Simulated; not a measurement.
# AlB− (quartet): one geometry, many settings at distance B1–Al2 = 2.278 Å

Aim: run AlB− (quartet) at one geometry under a spread of methods and options, and see what each costs and gives.

Program: an electronic-structure code, Gaussian basis. Level of theory: the settings change from run to run. These are calculated values, not measurements.

20 further runs of the same task are left out: 2 for a mislabelled method, 16 that didn't finish, 2 set aside as unsound or not needed.

## 1. What is computed

The geometry derives from a PBE0/def2-TZVPD stationary point (not a proven minimum). One bond is set to the value named and the two fragments are kept rigid.

2 atoms, charge -1, spin multiplicity 4.

Atoms are counted from 1 here; the program's logs count them from 0.

Bond lengths: B1–Al2 2.278 Å.

## 2. CASSCF(3,4)/def2-SVP

in.yaml reads:

```yaml
crystal:
  periodic: [false, false, false]
  atoms:
    - {symbol: B, position_ang: [0.000000, 0.000000, 0.000000]}
    - {symbol: Al, position_ang: [0.000000, 0.000000, 2.278000]}
basis:
  gaussian: {orbitals: def2-SVP}
total_charge: -1
magnetization: {spin_polarized: false, initial_magnetization: 3}
correlation: {active_space: {window: {electrons: 3, orbitals: 4}}}
accuracy: high
scf: {lower_state_search: light}
output: {forces: true}
```

On the command line:

```console
dft run in.yaml --threads 1 --pin off --events-out ev --progress --plain --max-ram 2393MiB
```

The program printed:

```text
Functional definition: HF
  name "HF"
  cite "Fock, Z. Phys. 61, 126 (1930) doi:10.1007/BF01340294"
  parent pbe
  exchange = exact_x
  correlation = 0
566 factors; integrals over basis functions are off by at most 3.7e-9 eV
mean field evaluation 1: about -7246.6024 eV, gradient 8.5e0 eV
mean field evaluation 2: about -7246.6272 eV, gradient 8.5e0 eV
mean field evaluation 4: about -7247.7226 eV, gradient 2.0e0 eV
mean field evaluation 8: about -7247.9413 eV, gradient 8.4e-1 eV
mean field evaluation 16: about -7248.0244 eV, gradient 2.8e-3 eV
mean field evaluation 32: about -7247.9926 eV, gradient 6.2e-1 eV
mean field evaluation 64: about -7245.9618 eV, gradient 1.0e-2 eV
mean field evaluation 96: about -7247.9830 eV, gradient 7.7e-1 eV
mean field evaluation 128: about -7247.9748 eV, gradient 4.9e-1 eV
mean field evaluation 160: about -7245.5914 eV, gradient 1.2e1 eV
mean field evaluation 192: about -7245.9618 eV, gradient 9.4e-5 eV
mean field -7248.02437555 eV, -266.3599829142 hartree, gradient 5.2e-8 eV, S^2 3.750000; 14 other end points of the search recorded, 0 dependent functions left out
reference -7248.02437555 eV, -266.3599829142 hartree; 11, 8 occupied and 21, 24 virtual orbitals, 566 factors
state -7248.02437555 eV, -266.3599829142 hartree
the calculation of the forces begins
Total energy: -7248.02437555 eV, -266.3599829142 hartree
Atom 0 at     0.000000     0.000000     0.000000 Å, force    -0.000000    -0.000000     2.209885 eV/Å
Atom 1 at     0.000000     0.000000     2.278000 Å, force     0.000000     0.000000    -2.209885 eV/Å
Dipole moment:    -0.000000    -0.000000     0.495139 e Å
```

Wall time 1.4 s (1 thread of Arm Neoverse V1, shared host).

From the report: 4 determinants; active occupations 1.00, 1.00, 1.00, 0.00. With so small a space the active step adds no correlation: the energy is the mean field's.

## 3. CASSCF(3,6)/def2-SVPD

in.yaml reads:

```yaml
crystal:
  periodic: [false, false, false]
  atoms:
    - {symbol: B, position_ang: [0.000000, 0.000000, 0.000000]}
    - {symbol: Al, position_ang: [0.000000, 0.000000, 2.278000]}
basis:
  gaussian: {orbitals: def2-SVPD}
total_charge: -1
magnetization: {spin_polarized: false, initial_magnetization: 3}
correlation: {active_space: {window: {electrons: 3, orbitals: 6}}}
output: {forces: true}
```

Same command.

The program printed, cut to the lines that bear on the results:

```text
Functional definition: HF
  name "HF"
  cite "Fock, Z. Phys. 61, 126 (1930) doi:10.1007/BF01340294"
  parent pbe
[...]
411 factors; integrals over basis functions are off by at most 9.0e-4 eV
[...]
mean field -7248.14042945 eV, -266.3642478163 hartree, gradient 4.2e-6 eV, S^2 3.750000; 16 other end points of the search recorded, 0 dependent functions left out
reference -7248.14042945 eV, -266.3642478163 hartree; 11, 8 occupied and 33, 36 virtual orbitals, 411 factors
state -7248.63792055 eV, -266.3825302769 hartree
[...]
Total energy: -7248.63792055 eV, -266.3825302769 hartree
Atom 0 at     0.000000     0.000000     0.000000 Å, force    -0.000000     0.000000     1.614838 eV/Å
Atom 1 at     0.000000     0.000000     2.278000 Å, force     0.000000    -0.000000    -1.614838 eV/Å
Dipole moment:    -0.000000    -0.000000     0.397740 e Å
```

Run time: 1.8 s. Hardware: 1 thread of Arm Neoverse V1, shared host.

From the report: 20 determinants; active occupations 0.99, 0.97, 0.97, 0.03, 0.03, 0.01.

## 4. MP2 on ROHF/aug-cc-pVDZ

in.yaml reads:

```yaml
crystal:
  periodic: [false, false, false]
  atoms:
    - {symbol: B, position_ang: [0.000000, 0.000000, 0.000000]}
    - {symbol: Al, position_ang: [0.000000, 0.000000, 2.278000]}
basis:
  gaussian: {orbitals: aug-cc-pVDZ, fitting: {mean_field: def2-universal-jkfit}}
total_charge: -1
magnetization: {spin_polarized: false, initial_magnetization: 3}
correlation: {method: mp2, electrons: outside_noble_gas}
scf: {lower_state_search: full}
```

Same command.

The program printed, cut to the lines that bear on the results:

```text
Functional definition: HF
  name "HF"
  cite "Fock, Z. Phys. 61, 126 (1930) doi:10.1007/BF01340294"
  parent pbe
[...]
203 factors; integrals over basis functions are off by at most 1.8e-1 eV
[...]
mean field -7251.17009141 eV, -266.4755858396 hartree, gradient 8.5e-7 eV, S^2 3.750000; 20 other end points of the search recorded, 0 dependent functions left out
[...]
6 core orbitals not correlated: weight in the atoms' cores, before any rotation towards them, 1.000 or more for the frozen orbitals, at most 0.000 for the correlated occupied ones
reference -7251.17009141 eV, -266.4755858396 hartree; 5, 2 occupied and 39, 42 virtual orbitals, 203 factors
second order -3.09275471 eV of doubles, -0.02459723 eV of singles
Total energy: -7254.28744335 eV, -266.5901464104 hartree
```

Run time: 2 s. Hardware: 1 thread of Arm Neoverse V1, shared host.

## 5. BCCD(T)/aug-cc-pVDZ

in.yaml reads:

```yaml
crystal:
  periodic: [false, false, false]
  atoms:
    - {symbol: B, position_ang: [0.000000, 0.000000, 0.000000]}
    - {symbol: Al, position_ang: [0.000000, 0.000000, 2.278000]}
basis:
  gaussian: {orbitals: aug-cc-pVDZ}
total_charge: -1
magnetization: {spin_polarized: true, initial_magnetization: 3}
hamiltonian: {xc: {name: PBE}}
correlation: {method: bccd_t, electrons: valence}
scf: {omitted_lower_state_checks: [cluster_reference]}
output: {forces: true}
```

Same command.

The program printed, cut to the lines that bear on the results:

```text
Functional definition: PBE
  name "PBE"
  cite "Perdew, Burke & Ernzerhof, Phys. Rev. Lett. 77, 3865 (1996) doi:10.1103/PhysRevLett.77.3865"
  parent pbe
[...]
503 factors; integrals over basis functions are off by at most 4.8e-4 eV
[...]
mean field -7264.73865365 eV, -266.9742213051 hartree, gradient 1.1e-6 eV, S^2 3.752335; 8 other end points of the search recorded, 0 dependent functions left out
6 core orbitals not correlated: weight in the atoms' cores, before any rotation towards them, 1.000 or more for the frozen orbitals, at most 0.000 for the correlated occupied ones
reference -7250.76956578 eV, -266.4608667942 hartree; 5, 2 occupied and 39, 42 virtual orbitals, 503 factors
second order -3.50719085 eV of doubles, -0.18871902 eV of singles
cycle   1  -3.99349259 eV  change   -3.0e-1 eV  update   8.8e-2
[...]
cycle  17  -4.22427306 eV  change    1.2e-7 eV  update   5.8e-7
perturbative correction -0.26847260 eV, -0.0098661861 hartree
[...]
Total energy: -7255.26231144 eV, -266.6259721520 hartree
Atom 0 at     0.000000     0.000000     0.000000 Å, force     0.000000    -0.000000     1.056723 eV/Å
Atom 1 at     0.000000     0.000000     2.278000 Å, force    -0.000000     0.000000    -1.056723 eV/Å
Dipole moment:     0.000000     0.000000     0.530373 e Å
Checks for a lower state left out: cluster_reference
```

Run time: 11 s. Hardware: 1 thread of Arm Neoverse V1, shared host.

From the report: ⟨S²⟩ of the determinant 3.752 (pure quartet: 3.75); correlation -4.4927 eV; largest double amplitude 0.07.

## 6. CISD/def2-SVPD

in.yaml reads:

```yaml
crystal:
  periodic: [false, false, false]
  atoms:
    - {symbol: B, position_ang: [0.000000, 0.000000, 0.000000]}
    - {symbol: Al, position_ang: [0.000000, 0.000000, 2.278000]}
basis:
  gaussian: {orbitals: def2-SVPD}
total_charge: -1
magnetization: {spin_polarized: false, initial_magnetization: 3}
hamiltonian: {pseudopotentials: {relativity: none}}
correlation: {active_space: {ras: {orbitals: [2, 3, 33], electrons: 7, max_holes: 2, max_particles: 2}, fixed_orbitals: true}}
accuracy: high
```

The command is unchanged.

The program printed, cut to the lines that bear on the results:

```text
Functional definition: HF
  name "HF"
  cite "Fock, Z. Phys. 61, 126 (1930) doi:10.1007/BF01340294"
  parent pbe
[...]
764 factors; integrals over basis functions are off by at most 3.9e-9 eV
[...]
mean field -7248.14043470 eV, -266.3642480093 hartree, gradient 1.4e-8 eV, S^2 3.750000; 16 other end points of the search recorded, 0 dependent functions left out
reference -7248.14043470 eV, -266.3642480093 hartree; 11, 8 occupied and 33, 36 virtual orbitals, 764 factors
state -7251.76641167 eV, -266.4975002052 hartree
Total energy: -7251.76641167 eV, -266.4975002052 hartree
```

Run time: 4.8 s. Hardware: 1 thread of Arm Neoverse V1, shared host.

From the report: 15,978 determinants.

## 7. BCCD/aug-cc-pVDZ

in.yaml reads:

```yaml
crystal:
  periodic: [false, false, false]
  atoms:
    - {symbol: B, position_ang: [0.000000, 0.000000, 0.000000]}
    - {symbol: Al, position_ang: [0.000000, 0.000000, 2.278000]}
basis:
  gaussian: {orbitals: aug-cc-pVDZ}
total_charge: -1
magnetization: {spin_polarized: true, initial_magnetization: 3}
hamiltonian: {xc: {name: r2SCAN}}
correlation: {method: bccd, electrons: outside_noble_gas}
scf: {omitted_lower_state_checks: [cluster_reference]}
output: {forces: true}
```

The command is unchanged.

The program printed, cut to the lines that bear on the results:

```text
Functional definition: r2SCAN
  name "r2SCAN"
  cite "Furness, Kaplan, Ning, Perdew & Sun, J. Phys. Chem. Lett. 11, 8208 (2020) doi:10.1021/acs.jpclett.0c02405"
  cite "Furness, Kaplan, Ning, Perdew & Sun, J. Phys. Chem. Lett. 11, 9248 (2020) doi:10.1021/acs.jpclett.0c03077"
  parent r2scan
[...]
503 factors; integrals over basis functions are off by at most 4.8e-4 eV
[...]
mean field -7268.27497871 eV, -267.1041788538 hartree, gradient 3.1e-6 eV, S^2 3.755188; 2 other end points of the search recorded, 0 dependent functions left out
6 core orbitals not correlated: weight in the atoms' cores, before any rotation towards them, 1.000 or more for the frozen orbitals, at most 0.000 for the correlated occupied ones
reference -7250.93745657 eV, -266.4670366671 hartree; 5, 2 occupied and 39, 42 virtual orbitals, 503 factors
second order -3.40383408 eV of doubles, -0.12749145 eV of singles
cycle   1  -3.87512486 eV  change   -3.5e-1 eV  update   8.5e-2
[...]
cycle  17  -4.10253830 eV  change    2.6e-7 eV  update   4.0e-7
[...]
Total energy: -7255.03999487 eV, -266.6178021687 hartree
Atom 0 at     0.000000     0.000000     0.000000 Å, force     0.000000     0.000000     1.169725 eV/Å
Atom 1 at     0.000000     0.000000     2.278000 Å, force    -0.000000    -0.000000    -1.169725 eV/Å
Dipole moment:    -0.000000    -0.000000     0.552600 e Å
Checks for a lower state left out: cluster_reference
```

It took 8.5 s on 1 thread of Arm Neoverse V1, shared host.

From the report: ⟨S²⟩ of the determinant 3.755 (pure quartet: 3.75); correlation -4.1025 eV; largest double amplitude 0.07.

## 8. NEVPT2(7,7)/6-31G

in.yaml reads:

```yaml
crystal:
  periodic: [false, false, false]
  atoms:
    - {symbol: B, position_ang: [0.000000, 0.000000, 0.000000]}
    - {symbol: Al, position_ang: [0.000000, 0.000000, 2.278000]}
basis:
  gaussian: {orbitals: 6-31G}
total_charge: -1
magnetization: {spin_polarized: false, initial_magnetization: 3}
correlation: {method: sc_nevpt2, electrons: outside_noble_gas, active_space: {window: {electrons: 7, orbitals: 7}, states: [{multiplicity: 4, weights: [1, 1]}]}}
```

Launched as before.

The program printed, cut to the lines that bear on the results:

```text
Functional definition: HF
  name "HF"
  cite "Fock, Z. Phys. 61, 126 (1930) doi:10.1007/BF01340294"
  parent pbe
[...]
451 factors; integrals over basis functions are off by at most 7.4e-8 eV
[...]
mean field -7249.89612908 eV, -266.4287685877 hartree, gradient 9.5e-6 eV, S^2 3.750000; 16 other end points of the search recorded, 0 dependent functions left out
reference -7249.89612908 eV, -266.4287685877 hartree; 11, 8 occupied and 11, 14 virtual orbitals, 451 factors
state -7251.10079745 eV, -266.4730393336 hartree
state -7249.54302564 eV, -266.4157922757 hartree
state -7251.10079745 eV, -266.4730393336 hartree; corrected -7252.10430347 eV, -266.5099174997 hartree
state -7249.54302564 eV, -266.4157922757 hartree; corrected -7250.41642346 eV, -266.4478890532 hartree
Total energy: -7251.26036346 eV, -266.4789032765 hartree
```

Run time: 1.3 s. Hardware: 1 thread of Arm Neoverse V1, shared host.

From the report: 112 determinants; active occupations (of the averaged states) 1.96, 1.69, 1.14, 0.95, 0.79, 0.38, 0.09.

## 9. BCCD/def2-SVP

in.yaml reads:

```yaml
crystal:
  periodic: [false, false, false]
  atoms:
    - {symbol: B, position_ang: [0.000000, 0.000000, 0.000000]}
    - {symbol: Al, position_ang: [0.000000, 0.000000, 2.278000]}
basis:
  gaussian: {orbitals: def2-SVP}
total_charge: -1
magnetization: {spin_polarized: false, initial_magnetization: 3}
hamiltonian: {xc: {name: r2SCAN}}
correlation: {method: bccd, electrons: outside_noble_gas}
output: {forces: true}
```

Same command.

The program printed, cut to the lines that bear on the results:

```text
Functional definition: r2SCAN
  name "r2SCAN"
  cite "Furness, Kaplan, Ning, Perdew & Sun, J. Phys. Chem. Lett. 11, 8208 (2020) doi:10.1021/acs.jpclett.0c02405"
  cite "Furness, Kaplan, Ning, Perdew & Sun, J. Phys. Chem. Lett. 11, 9248 (2020) doi:10.1021/acs.jpclett.0c03077"
  parent r2scan
[...]
302 factors; integrals over basis functions are off by at most 1.3e-3 eV
[...]
mean field -7265.25967369 eV, -266.9933684383 hartree, gradient 1.1e-6 eV, S^2 3.750000; 0 other end points of the search recorded, 0 dependent functions left out
[...]
6 core orbitals not correlated: weight in the atoms' cores, before any rotation towards them, 1.000 or more for the frozen orbitals, at most 0.000 for the correlated occupied ones
reference -7247.75965718 eV, -266.3502546934 hartree; 5, 2 occupied and 21, 24 virtual orbitals, 302 factors
second order -3.10994551 eV of doubles, -0.13140135 eV of singles
cycle   1  -3.54009666 eV  change   -3.0e-1 eV  update   8.3e-2
[...]
cycle  15  -3.75634990 eV  change    5.7e-7 eV  update   7.0e-7
[...]
Total energy: -7251.51600708 eV, -266.4882980062 hartree
Atom 0 at     0.000000     0.000000     0.000000 Å, force     0.000000     0.000000     1.697180 eV/Å
Atom 1 at     0.000000     0.000000     2.278000 Å, force     0.000000    -0.000000    -1.697180 eV/Å
Dipole moment:    -0.000000     0.000000     0.457218 e Å
```

It took 3.6 s on 1 thread of Arm Neoverse V1, shared host.

From the report: correlation -3.7563 eV; largest double amplitude 0.10.

## 10. CCSD(T) on UHF/pcseg-2

in.yaml reads:

```yaml
crystal:
  periodic: [false, false, false]
  atoms:
    - {symbol: B, position_ang: [0.000000, 0.000000, 0.000000]}
    - {symbol: Al, position_ang: [0.000000, 0.000000, 2.278000]}
basis:
  gaussian: {orbitals: pcseg-2}
total_charge: -1
magnetization: {spin_polarized: true, initial_magnetization: 3}
hamiltonian: {pseudopotentials: {relativity: scalar}}
correlation: {method: ccsd_t, electrons: valence}
scf: {lower_state_search: light}
output: {forces: true}
```

Same command.

The program printed, cut to the lines that bear on the results:

```text
Functional definition: HF
  name "HF"
  cite "Fock, Z. Phys. 61, 126 (1930) doi:10.1007/BF01340294"
  parent pbe
[...]
405 factors; integrals over basis functions are off by at most 7.3e-4 eV
[...]
mean field -7262.12140843 eV, -266.8780393172 hartree, gradient 2.9e-6 eV, S^2 3.757601; 13 other end points of the search recorded, 0 dependent functions left out
determinant -7262.12140843 eV, -266.8780393172 hartree, with singles and doubles -7266.05290607 eV, -267.0225191905 hartree
determinant -7260.81198969 eV, -266.8299190661 hartree, with singles and doubles -7264.30352991 eV, -266.9582308025 hartree
determinant -7260.58412590 eV, -266.8215452263 hartree, with singles and doubles -7264.01993218 eV, -266.9478087780 hartree
determinant -7260.27655044 eV, -266.8102420364 hartree, with singles and doubles -7263.29766957 eV, -266.9212661166 hartree
[...]
determinant -7259.11409296 eV, -266.7675225119 hartree, with singles and doubles -7262.89744679 eV, -266.9065582008 hartree
6 core orbitals not correlated: weight in the atoms' cores, before any rotation towards them, 1.000 or more for the frozen orbitals, at most 0.000 for the correlated occupied ones
reference -7262.12140843 eV, -266.8780393172 hartree; 5, 2 occupied and 53, 56 virtual orbitals, 405 factors
second order -3.13906679 eV of doubles, -0.00000000 eV of singles
cycle   1  -3.83803644 eV  change   -1.8e-1 eV  update   2.2e-2
[...]
cycle  16  -3.85860611 eV  change    1.7e-8 eV  update   1.1e-7
perturbative correction -0.25085103 eV, -0.0092186054 hartree
[...]
Total energy: -7266.23086557 eV, -267.0290590815 hartree
Relativity: scalar
Atom 0 at     0.000000     0.000000     0.000000 Å, force    -0.000000     0.000000     1.418813 eV/Å
Atom 1 at     0.000000     0.000000     2.278000 Å, force     0.000000    -0.000000    -1.418813 eV/Å
Dipole moment:    -0.000000     0.000000     0.577156 e Å
```

Wall time 8 s (1 thread of Arm Neoverse V1, shared host).

From the report: ⟨S²⟩ of the determinant 3.758 (pure quartet: 3.75); correlation -4.1095 eV; T1 0.049; largest double amplitude 0.08.

## 11. The runs in one table

```tsv
level	correlated	functions	energy (eV)	time
CASSCF(3,4)/def2-SVP		32	-7248.0244	1.4 s
CASSCF(3,6)/def2-SVPD		44	-7248.6379	1.8 s
MP2 on ROHF/aug-cc-pVDZ	outside noble gas	50	-7254.2874	2 s
BCCD(T)/aug-cc-pVDZ (on PBE orbitals)	valence	50	-7255.2623	11 s
CISD/def2-SVPD	valence	44	-7251.7664	4.8 s
BCCD/aug-cc-pVDZ (on r2SCAN orbitals)	outside noble gas	50	-7255.0400	8.5 s
NEVPT2(7,7)/6-31G (mean of several states)	outside noble gas	22	-7251.2604	1.3 s
BCCD/def2-SVP (on r2SCAN orbitals)	outside noble gas	32	-7251.5160	3.6 s
CCSD(T) on UHF/pcseg-2 (relativity set)	valence	64	-7266.2309	8 s
```

## 12. Outcome

```
quantity                                              value
    runs                                                  9
quickest  NEVPT2(7,7)/6-31G (mean of several states), 1.3 s
 slowest        BCCD(T)/aug-cc-pVDZ (on PBE orbitals), 11 s
```

In words: Total energies in different bases, with other cores or another treatment of relativity can't be set against each other. BCCD(T)/aug-cc-pVDZ (on PBE orbitals) took 8 times as long as NEVPT2(7,7)/6-31G (mean of several states); the jobs differ in more than the method.
